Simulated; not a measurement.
# BH3 (triplet): wave-function methods side by side at distance B1–H3 = 1.186 Å, cc-pVDZ, part 2 of 2

Gaussian basis; cc-pVDZ, core rule «outside noble gas», up to 1 orbitals frozen.

### 9 CASSCF and MRCISD+Q, 4 electrons in 4 orbitals

The input, in.yaml:

```yaml
crystal:
  periodic: [false, false, false]
  atoms:
    - {symbol: B, position_ang: [-0.114887, 0.000009, 0.089052]}
    - {symbol: H, position_ang: [0.311423, 0.539087, -0.991887]}
    - {symbol: H, position_ang: [0.609492, -0.000048, 1.028622]}
    - {symbol: H, position_ang: [0.311340, -0.539134, -0.991888]}
basis:
  gaussian: {orbitals: cc-pVDZ}
magnetization: {spin_polarized: false, initial_magnetization: 2}
correlation: {method: fic_mrcisd_q, electrons: outside_noble_gas, active_space: {window: {electrons: 4, orbitals: 4}}}
```

Command:

```sh
dft run in.yaml --threads 1 --pin off --events-out ev --progress --plain --max-ram 2393MiB
```

The program printed, shortened:

```text
Functional definition: HF
  name "HF"
  cite "Fock, Z. Phys. 61, 126 (1930) doi:10.1007/BF01340294"
  parent pbe
[...]
261 factors; integrals over basis functions are off by at most 1.3e-3 eV
[...]
mean field -714.52285932 eV, -26.2582307589 hartree, gradient 1.7e-6 eV, S^2 2.000000; 0 other end points of the search recorded, 0 dependent functions left out
reference -714.52285932 eV, -26.2582307589 hartree; 5, 3 occupied and 24, 26 virtual orbitals, 261 factors
state -714.89551957 eV, -26.2719257707 hartree
contracted CI cycle   1: correlation 0.00000000 eV, 0.0000000000 hartree, residual 1.25e1 eV
contracted CI cycle   2: correlation -2.45647800 eV, -0.0902739014 hartree, residual 2.18e0 eV
contracted CI cycle   3: correlation -2.53935694 eV, -0.0933196461 hartree, residual 5.22e-1 eV
contracted CI cycle   4: correlation -2.54428152 eV, -0.0935006211 hartree, residual 1.35e-1 eV
contracted CI cycle   5: correlation -2.54460953 eV, -0.0935126755 hartree, residual 4.12e-2 eV
contracted CI cycle   6: correlation -2.54464129 eV, -0.0935138428 hartree, residual 1.53e-2 eV
contracted CI cycle   7: correlation -2.54464550 eV, -0.0935139972 hartree, residual 4.74e-3 eV
contracted CI cycle   8: correlation -2.54464593 eV, -0.0935140131 hartree, residual 1.54e-3 eV
contracted CI cycle   9: correlation -2.54464597 eV, -0.0935140147 hartree, residual 4.57e-4 eV
state -714.89551957 eV, -26.2719257707 hartree; corrected -717.56720415 eV, -26.3701083681 hartree
Total energy: -717.56720415 eV, -26.3701083681 hartree
```

Run time: 0.33 s. Hardware: 1 thread of Arm Neoverse V2, shared host.

From the report: 18 determinants; active occupations 1.98, 1.00, 1.00, 0.02.

### 10 CASSCF and NEVPT2, 4 electrons in 4 orbitals

Changes to in.yaml since step 9:

```diff
@@ -10,2 +10,2 @@
 magnetization: {spin_polarized: false, initial_magnetization: 2}
-correlation: {method: fic_mrcisd_q, electrons: outside_noble_gas, active_space: {window: {electrons: 4, orbitals: 4}}}
+correlation: {method: sc_nevpt2, electrons: outside_noble_gas, active_space: {window: {electrons: 4, orbitals: 4}}}
```

Same command.

The program printed:

```text
Functional definition: HF
  name "HF"
  cite "Fock, Z. Phys. 61, 126 (1930) doi:10.1007/BF01340294"
  parent pbe
  exchange = exact_x
  correlation = 0
261 factors; integrals over basis functions are off by at most 1.3e-3 eV
mean field evaluation 1: about -713.6427 eV, gradient 1.0e1 eV
mean field evaluation 2: about -713.6433 eV, gradient 1.0e1 eV
mean field evaluation 4: about -714.5201 eV, gradient 5.1e-1 eV
mean field evaluation 8: about -714.5229 eV, gradient 2.1e-4 eV
mean field -714.52285932 eV, -26.2582307589 hartree, gradient 1.7e-6 eV, S^2 2.000000; 0 other end points of the search recorded, 0 dependent functions left out
reference -714.52285932 eV, -26.2582307589 hartree; 5, 3 occupied and 24, 26 virtual orbitals, 261 factors
state -714.89551957 eV, -26.2719257707 hartree
state -714.89551957 eV, -26.2719257707 hartree; corrected -716.87593049 eV, -26.3447045295 hartree
Total energy: -716.87593049 eV, -26.3447045295 hartree
```

Wall time 0.15 s (1 thread of Arm Neoverse V2, shared host).

From the report: 18 determinants; active occupations 1.98, 1.00, 1.00, 0.02.

### 11 CASSCF and MRCISD+Q, 6 electrons in 7 orbitals

Changes to in.yaml since step 10:

```diff
@@ -10,2 +10,2 @@
 magnetization: {spin_polarized: false, initial_magnetization: 2}
-correlation: {method: sc_nevpt2, electrons: outside_noble_gas, active_space: {window: {electrons: 4, orbitals: 4}}}
+correlation: {method: fic_mrcisd_q, electrons: outside_noble_gas, active_space: {window: {electrons: 6, orbitals: 7}, shells: [{species: B, l: s, shell: 2}, {species: B, l: p, shell: 2}, {species: H, l: s, shell: 1}]}}
```

The command is unchanged.

The program printed, shortened:

```text
Functional definition: HF
  name "HF"
  cite "Fock, Z. Phys. 61, 126 (1930) doi:10.1007/BF01340294"
  parent pbe
[...]
531 factors; integrals over basis functions are off by at most 2.1e-7 eV
[...]
mean field -714.52286667 eV, -26.2582310289 hartree, gradient 1.7e-6 eV, S^2 2.000000; 0 other end points of the search recorded, 0 dependent functions left out
reference -714.52286667 eV, -26.2582310289 hartree; 5, 3 occupied and 24, 26 virtual orbitals, 531 factors
state -715.68037027 eV, -26.3007685020 hartree
contracted CI cycle   1: correlation 0.00000000 eV, 0.0000000000 hartree, residual 1.07e1 eV
contracted CI cycle   2: correlation -1.74460997 eV, -0.0641132337 hartree, residual 2.21e0 eV
contracted CI cycle   3: correlation -1.81411523 eV, -0.0666675050 hartree, residual 4.32e-1 eV
contracted CI cycle   4: correlation -1.81712944 eV, -0.0667782751 hartree, residual 1.03e-1 eV
contracted CI cycle   5: correlation -1.81728578 eV, -0.0667840205 hartree, residual 2.43e-2 eV
contracted CI cycle   6: correlation -1.81729431 eV, -0.0667843342 hartree, residual 5.66e-3 eV
contracted CI cycle   7: correlation -1.81729476 eV, -0.0667843506 hartree, residual 1.35e-3 eV
contracted CI cycle   8: correlation -1.81729479 eV, -0.0667843516 hartree, residual 3.17e-4 eV
state -715.68037027 eV, -26.3007685020 hartree; corrected -717.55884412 eV, -26.3698011424 hartree
Total energy: -717.55884412 eV, -26.3698011424 hartree
Checks for a lower state left out: starts, orbital_swaps
```

Run time: 0.99 s. Hardware: 1 thread of Arm Neoverse V2, shared host.

From the report: 600 determinants; active occupations 1.98, 1.97, 1.00, 1.00, 0.02, 0.02, 0.01.

### 12 CASSCF and NEVPT2, 6 electrons in 7 orbitals

The input, in.yaml:

```yaml
crystal:
  periodic: [false, false, false]
  atoms:
    - {symbol: B, position_ang: [-0.114887, 0.000009, 0.089052]}
    - {symbol: H, position_ang: [0.311423, 0.539087, -0.991887]}
    - {symbol: H, position_ang: [0.609492, -0.000048, 1.028622]}
    - {symbol: H, position_ang: [0.311340, -0.539134, -0.991888]}
basis:
  gaussian: {orbitals: cc-pVDZ}
magnetization: {spin_polarized: false, initial_magnetization: 2}
correlation: {method: sc_nevpt2, electrons: outside_noble_gas, active_space: {window: {electrons: 6, orbitals: 7}, shells: [{species: B, l: s, shell: 2}, {species: B, l: p, shell: 2}, {species: H, l: s, shell: 1}]}}
```

The command is unchanged.

The program printed:

```text
Functional definition: HF
  name "HF"
  cite "Fock, Z. Phys. 61, 126 (1930) doi:10.1007/BF01340294"
  parent pbe
  exchange = exact_x
  correlation = 0
531 factors; integrals over basis functions are off by at most 2.1e-7 eV
mean field evaluation 1: about -713.6427 eV, gradient 1.0e1 eV
mean field evaluation 2: about -713.6433 eV, gradient 1.0e1 eV
mean field evaluation 4: about -714.5201 eV, gradient 5.1e-1 eV
mean field evaluation 8: about -714.5229 eV, gradient 2.1e-4 eV
mean field -714.52286667 eV, -26.2582310289 hartree, gradient 1.7e-6 eV, S^2 2.000000; 0 other end points of the search recorded, 0 dependent functions left out
reference -714.52286667 eV, -26.2582310289 hartree; 5, 3 occupied and 24, 26 virtual orbitals, 531 factors
state -715.68037027 eV, -26.3007685020 hartree
state -715.68037027 eV, -26.3007685020 hartree; corrected -717.06159472 eV, -26.3515275641 hartree
Total energy: -717.06159472 eV, -26.3515275641 hartree
Checks for a lower state left out: starts, orbital_swaps
```

Wall time 0.57 s (1 thread of Arm Neoverse V2, shared host).

From the report: 600 determinants; active occupations 1.98, 1.97, 1.00, 1.00, 0.02, 0.02, 0.01.

### 13 Full CI

Changes to in.yaml since step 12:

```diff
@@ -10,2 +10,2 @@
 magnetization: {spin_polarized: false, initial_magnetization: 2}
-correlation: {method: sc_nevpt2, electrons: outside_noble_gas, active_space: {window: {electrons: 6, orbitals: 7}, shells: [{species: B, l: s, shell: 2}, {species: B, l: p, shell: 2}, {species: H, l: s, shell: 1}]}}
+correlation: {method: fci, electrons: outside_noble_gas}
```

Launched as before.

The program printed:

```text
Functional definition: HF
  name "HF"
  cite "Fock, Z. Phys. 61, 126 (1930) doi:10.1007/BF01340294"
  parent pbe
  exchange = exact_x
  correlation = 0
531 factors; integrals over basis functions are off by at most 2.1e-7 eV
mean field evaluation 1: about -713.6427 eV, gradient 1.0e1 eV
mean field evaluation 2: about -713.6433 eV, gradient 1.0e1 eV
mean field evaluation 4: about -714.5201 eV, gradient 5.1e-1 eV
mean field evaluation 8: about -714.5229 eV, gradient 2.1e-4 eV
mean field -714.52286667 eV, -26.2582310289 hartree, gradient 1.7e-6 eV, S^2 2.000000; 0 other end points of the search recorded, 0 dependent functions left out
mean field evaluation 16: about -714.5930 eV, gradient 3.3e-1 eV
1 core orbitals not correlated: weight in the atoms' cores, before any rotation towards them, 1.000 or more for the frozen orbitals, at most 0.000 for the correlated occupied ones
reference -714.52286667 eV, -26.2582310289 hartree; 4, 2 occupied and 24, 26 virtual orbitals, 531 factors
state -717.56035834 eV, -26.3698567892 hartree
Total energy: -717.56035834 eV, -26.3698567892 hartree
```

Wall time 21 s (1 thread of Arm Neoverse V2, shared host); peak memory 0.59 GiB.

From the report: 5,365,800 determinants, symmetry A''.

### 14 How many determinants matter

Natural occupations of the FCI state about the gap (report; correlated orbitals 1 to 10): 1.960, 1.951, 0.990, 0.989, 0.021, 0.020, 0.018, 0.009, 0.007, 0.006. The count of effectively unpaired electrons, Σ n²(2 − n)², is 2.02; a single determinant of this spin has 2.

### 15 Misses and costs

The yardstick is full CI for this spin, exact in this basis with these frozen cores. Rows without a time come out of other runs: HF, MP2 and CCSD of CCSD(T), CCSDT of CCSDT(Q), CASSCF and MRCISD of the multireference runs.

```csv
method,energy from the lowest RHF (meV),from FCI (meV),time
RHF,0.0,+3037.5,
UHF,-72.8,+2964.7,
RMP2,-2381.5,+656.0,
UMP2,-2378.4,+659.1,
CISD,-2902.0,+135.5,0.33 s
RCCSD,-2967.2,+70.3,
UCCSD,-2968.8,+68.7,
RCCSD(T),-3022.4,+15.1,0.24 s
UCCSD(T),-3022.7,+14.8,0.24 s
BCCD(T),-3022.3,+15.2,0.33 s
RCCSDT,-3036.0,+1.5,
UCCSDT,-3036.4,+1.1,
RCCSDT(Q),-3037.3,+0.2,2.1 s
UCCSDT(Q),-3037.6,-0.1,2 s
CASSCF pair,-372.7,+2664.8,
NEVPT2 pair,-2353.1,+684.4,0.15 s
MRCISD pair,-2917.3,+120.2,
MRCISD+Q pair,-3044.3,-6.8,0.33 s
CASSCF valence,-1157.5,+1880.0,
NEVPT2 valence,-2538.7,+498.8,0.57 s
MRCISD valence,-2974.8,+62.7,
MRCISD+Q valence,-3036.0,+1.5,0.99 s
FCI,-3037.5,0,21 s
```

Among the levels timed on like hardware and quicker than the yardstick, those that no quicker one beats, quickest first: NEVPT2 pair (0.15 s, +684.4 meV); UCCSD(T) (0.24 s, +14.8 meV); MRCISD+Q pair (0.33 s, -6.8 meV); MRCISD+Q valence (0.99 s, +1.5 meV); UCCSDT(Q) (2 s, -0.1 meV). 

### 16 Outcome

What follows sums up all 2 parts.

| quantity | value |
| --- | --- |
| FCI below the RHF energy | -3.0375 eV |
| RMP2 from FCI | +656.0 meV |
| UMP2 from FCI | +659.1 meV |
| RCCSD from FCI | +70.3 meV |
| RCCSD(T) from FCI | +15.1 meV |
| UCCSD(T) from FCI | +14.8 meV |
| RCCSDT(Q) from FCI | +0.2 meV |
| UCCSDT(Q) from FCI | -0.1 meV |
| NEVPT2 pair from FCI | +684.4 meV |
| MRCISD+Q pair from FCI | -6.8 meV |
| NEVPT2 valence from FCI | +498.8 meV |
| levels within 1 kcal/mol (43 meV) | RCCSD(T), UCCSD(T), BCCD(T), RCCSDT, UCCSDT, RCCSDT(Q), UCCSDT(Q), MRCISD+Q pair, MRCISD+Q valence |
| T1 diagnostic | 0.015 |
| effectively unpaired electrons | 2.02 |

RCCSD(T) lands +15.1 meV from the yardstick (0.5 % of the correlation energy). MRCISD+Q pair falls below full CI: the +Q correction isn't variational, and the cores differ from full CI's. One determinant dominates. Of the multireference levels listed MRCISD+Q valence comes nearest in total energy (+1.5 meV), which doesn't show that its space is the better one. These misses are within one basis, not against nature; the frozen cores of restricted and unrestricted runs differ, which can shift their rows.
